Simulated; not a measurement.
Results of Hartree–Fock (PAW) for zinc-blende CdS (metastable phase).

Total energies, extrapolated to zero smearing (they compare only within this program, potentials and cutoff; free atoms with spin allowed, lowest state found):

| system | energy (eV/atom) |
|---|---|
| zinc-blende CdS (metastable phase), relaxed | -4543.6013 |
| free Cd atom | -8196.8567 |
| free S atom | -886.7189 |

Task: Work out the cohesive energy per atom.

Result: E_coh = [1 × (-8196.8567) + 1 × (-886.7189)]/2 − (-4543.6013) = 1.81 eV/atom. The reference value is 2.87 eV/atom (measured, zero-point energy (9/8 kB θD) added and atomic spin-orbit splittings removed, spin-orbit-averaged atoms; as tabulated in Albrecht et al. (1997), arXiv:cond-mat/9706128), a difference of -1.06 eV/atom.

The PAW data were made under PBE.

Note: the cell's volume is over a tenth larger than the published one. Hartree–Fock leaves out electron correlation, and so binds this crystal too weakly.
